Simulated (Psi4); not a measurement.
**BHLYP/6-31G(d) (spherical functions) run of CCl3F (SMILES FC(Cl)(Cl)Cl)**

What is the vertical singlet–triplet gap of CCl3F at BHLYP/6-31G* (spherical functions)? 

Program for the calculation: Psi4 1.11.

**The experiment to reproduce.**

From NIST CCCBDB, for the gas: dipole moment 0.45 D.

The results are compared with them further down.

**1. The molecule**

CCl3F: 5 atoms, total charge 0, spin state singlet. As SMILES, `FC(Cl)(Cl)Cl`. The coordinates come from a PBE0-D4/def2-TZVP relaxation.

Bond lengths: F1–C2 1.333 Å, C2–Cl3 1.760 Å, C2–Cl4 1.760 Å, C2–Cl5 1.760 Å. Angles: F1–C2–Cl3 108.5°, F1–C2–Cl4 108.5°, F1–C2–Cl5 108.5°, Cl3–C2–Cl4 110.4°, Cl3–C2–Cl5 110.4°, Cl4–C2–Cl5 110.4°.

**2. A single-point energy at BHLYP/6-31G(d) (spherical functions)**

The input, run.py:

```python
import psi4

psi4.set_memory(2200000000)
psi4.set_num_threads(1)
psi4.set_output_file('ccl3f.out', False)

mol = psi4.geometry("""
0 1
F
C 1 1.332749
Cl 2 1.759929 1 108.50915
Cl 2 1.759933 1 108.50818 3 -120.00052
Cl 2 1.759927 1 108.50825 4 -119.99894
symmetry c1
""")

psi4.set_options({
    'puream': True,
    'e_convergence': 1e-09,
    'd_convergence': 1e-08,
    'scf_type': 'pk',
    'dft_radial_points': 99,
    'dft_spherical_points': 590,
})

energy_value, wavefunction = psi4.energy('bhhlyp/6-31G*', return_wfn=True)
psi4.oeprop(wavefunction, 'MULLIKEN_CHARGES', 'DIPOLE', 'LOWDIN_CHARGES', title='BHHLYP')
print('E =', round(energy_value, 9))
```

Started as:

```console
python run.py
```

ccl3f.out:

```text
[...]
  Running in c1 symmetry.
[...]
  Nuclear repulsion =  368.460924782533311
[...]
  Multiplicity = 1
[...]
  Nalpha       = 33
  Nbeta        = 33
[...]
    Number of basis functions: 82
[...]
   @RKS iter   1: -1518.31132792915309    1.03025e-01   5.22009e-03 DIIS/ADIIS
[...]
   @RKS iter  10: -1518.39537631798521   -1.36424e-11   7.20617e-09 DIIS
[...]
    Orbital Energies [Eh]
    ---------------------
    Doubly Occupied:
       1A   -102.829861     2A   -102.829860     3A   -102.829834
       4A    -25.375476     5A    -10.868506     6A     -9.922715
       7A     -9.922715     8A     -9.922664     9A     -7.574871
      10A     -7.574851    11A     -7.574850    12A     -7.566411
      13A     -7.566410    14A     -7.566400    15A     -7.566330
      16A     -7.566328    17A     -7.566327    18A     -1.449944
      19A     -1.077443    20A     -0.977668    21A     -0.977666
      22A     -0.764665    23A     -0.641398    24A     -0.636269
      25A     -0.636269    26A     -0.509531    27A     -0.509531
      28A     -0.442081    29A     -0.429446    30A     -0.429445
      31A     -0.398612    32A     -0.398611    33A     -0.383672
[...]
  @RKS Final Energy: -1518.39537631798521
   => Energetics <=
    Nuclear Repulsion Energy =            368.4609247825333114
    One-Electron Energy =               -2830.1920122554784029
    Two-Electron Energy =                 995.0152366864675741
    DFT Exchange-Correlation Energy =     -51.6795255315075650
    Empirical Dispersion Energy =           0.0000000000000000
    VV10 Nonlocal Energy =                  0.0000000000000000
    Total Energy =                      -1518.3953763179849830
[...]
 Multipole Moments:
 ------------------------------------------------------------------------------------
     Multipole            Electronic (a.u.)      Nuclear  (a.u.)        Total (a.u.)
 ------------------------------------------------------------------------------------
 L = 1.  Multiply by 2.5417464519 to convert [e a0] to [Debye]
 Dipole X            :          0.0000079           -0.0000002            0.0000077
 Dipole Y            :         -0.0000161            0.0000012           -0.0000149
 Dipole Z            :         -0.4910254            0.6267104            0.1356849
 Magnitude           :                                                    0.1356849
[...]
  Mulliken Charges: (a.u.)
   Center  Symbol    Alpha    Beta     Spin     Total
       1     F     4.63967  4.63967  0.00000 -0.27934
       2     C     2.95671  2.95671  0.00000  0.08658
       3    CL     8.46787  8.46787  0.00000  0.06426
       4    CL     8.46787  8.46787  0.00000  0.06425
       5    CL     8.46787  8.46787  0.00000  0.06425
   Total alpha = 33.00000, Total beta = 33.00000, Total charge =  0.00000
  Lowdin Charges: (a.u.)
   Center  Symbol    Alpha    Beta     Spin     Total
       1     F     4.55221  4.55221  0.00000 -0.10442
[...]
```

The script printed:

```text
E = -1518.395376318
```

Wall time 18 s (1 thread of Intel Xeon at 2.50GHz (Skylake/Cascade Lake), shared host); peak memory 0.81 GiB.

**3. The triplet, same level**

The input, input.json:

```json
{
 "schema_name": "qcschema_input",
 "schema_version": 1,
 "molecule": {
  "schema_name": "qcschema_molecule",
  "schema_version": 2,
  "symbols": ["F", "C", "Cl", "Cl", "Cl"],
  "geometry": [1.72320346, -1.55095492, 1.28002489, 0.08441407, -0.07598589, 0.06272001, -2.61634472, 0.29783973, 1.967186, -0.71803924, -1.53914413, -2.81410456, 1.52674753, 2.86824521, -0.49584524],
  "molecular_charge": 0,
  "molecular_multiplicity": 3,
  "fix_symmetry": "c1"
 },
 "driver": "energy",
 "model": {
  "method": "bhhlyp",
  "basis": "6-31G*"
 },
 "keywords": {
  "reference": "uks",
  "puream": true,
  "e_convergence": 1e-09,
  "d_convergence": 1e-08,
  "scf_type": "pk",
  "dft_radial_points": 99,
  "dft_spherical_points": 590,
  "maxiter": 100,
  "scf_properties": ["WIBERG_LOWDIN_INDICES", "QUADRUPOLE", "LOWDIN_CHARGES"]
 }
}
```

Started as:

```console
psi4 --qcschema input.json -n 1 --memory 2200MB
```

stdout:

```text
[...]
  Running in c1 symmetry.
[...]
  Nuclear repulsion =  368.460948696479875
[...]
  Multiplicity = 3
[...]
  Nalpha       = 34
  Nbeta        = 32
[...]
    Number of basis functions: 82
[...]
   @UKS iter   1: -1518.12047757493065    2.93876e-01   3.59849e-03 ADIIS/DIIS
[...]
   @UKS iter  18: -1518.15754067594980    8.41283e-12   2.65212e-09 DIIS
[...]
   @S^2 Observed:                2.010983189E+00
[...]
    Orbital Energies [Eh]
    ---------------------
    Alpha Occupied:
       1A   -102.848755     2A   -102.848751     3A   -102.848726
       4A    -25.371613     5A    -10.804611     6A     -9.939209
       7A     -9.939205     8A     -9.939162     9A     -7.590734
      10A     -7.590732    11A     -7.590726    12A     -7.589626
      13A     -7.589609    14A     -7.589605    15A     -7.581168
      16A     -7.581165    17A     -7.581157    18A     -1.445590
      19A     -1.088263    20A     -0.997116    21A     -0.997112
      22A     -0.774329    23A     -0.653405    24A     -0.637310
      25A     -0.637309    26A     -0.518279    27A     -0.518278
      28A     -0.456204    29A     -0.456203    30A     -0.452706
      31A     -0.420703    32A     -0.413836    33A     -0.413833
      34A     -0.153455
[...]
  @UKS Final Energy: -1518.15754067594980
   => Energetics <=
    Nuclear Repulsion Energy =            368.4609486964798748
    One-Electron Energy =               -2829.6950697182423937
    Two-Electron Energy =                 994.7560181539460018
    DFT Exchange-Correlation Energy =     -51.6794378081335921
    Empirical Dispersion Energy =           0.0000000000000000
    VV10 Nonlocal Energy =                  0.0000000000000000
    Total Energy =                      -1518.1575406759498037
[...]
 Multipole Moments:
 ------------------------------------------------------------------------------------
     Multipole            Electronic (a.u.)      Nuclear  (a.u.)        Total (a.u.)
 ------------------------------------------------------------------------------------
 L = 1.  Multiply by 2.5417464519 to convert [e a0] to [Debye]
 Dipole X            :          0.3631533           -0.4077951           -0.0446419
 Dipole Y            :         -0.3268146            0.3670308            0.0402162
 Dipole Z            :          0.2697764           -0.3029148           -0.0331385
 Magnitude           :                                                    0.0686177
 L = 2.  Multiply by 1.3450342976 to convert [e a0^2] to [Debye ang]
 Quadrupole XX       :       -224.1759574          188.2501578          -35.9257996
 Quadrupole XY       :        -58.5091717           58.8433570            0.3341853
[...]
```

The result, in JSON:

```text
{
 "driver": "energy",
 "model": {
  "method": "bhhlyp",
  "basis": "6-31G*"
 },
 "success": true,
 "return_result": -1518.1575406759498,
 "properties": {
  "calcinfo_nbasis": 82,
  "calcinfo_nmo": 82,
  "calcinfo_nalpha": 34,
  "calcinfo_nbeta": 32,
  "calcinfo_natom": 5,
  "nuclear_repulsion_energy": 368.4609486964799,
  "return_energy": -1518.1575406759498,
  "scf_one_electron_energy": -2829.6950697182424,
  "scf_two_electron_energy": 994.756018153946,
  "scf_xc_energy": -51.67943780813359,
  "scf_dipole_moment": [-0.04464186177305918, 0.04021615697301528, -0.03313845239731772],
  "scf_total_energy": -1518.1575406759498,
  "scf_iterations": 18
 }
}
```

It took 35 s on 1 thread of Intel Xeon at 2.50GHz (Skylake/Cascade Lake), shared host; peak memory 0.81 GiB.

**4. Summary of results**

At BHLYP/6-31G* (spherical functions):

```
                                        quantity           value
                           singlet: total energy  -1518.39538 Eh
                          singlet: dipole moment          0.34 D
                            singlet: HOMO energy       -10.44 eV
                            singlet: LUMO energy         0.00 eV
                          singlet: HOMO–LUMO gap        10.44 eV
                           triplet: total energy  -1518.15754 Eh
                          triplet: dipole moment          0.17 D
     triplet: HOMO energy (highest over α and β)        -4.18 eV
                                   triplet: ⟨S²⟩           2.011
vertical energy of the triplet above the singlet        6.472 eV
```

What this shows: At this shape the triplet lies 6.47 eV (149 kcal/mol) above the singlet. Mulliken charges (singlet) run from -0.28 on F1 to +0.09 on C2; they depend strongly on the basis. At BHLYP/6-31G*: Experiment gives 0.45 D for the dipole moment (NIST CCCBDB), so the computed value is 0.11 D (23 %) too low.
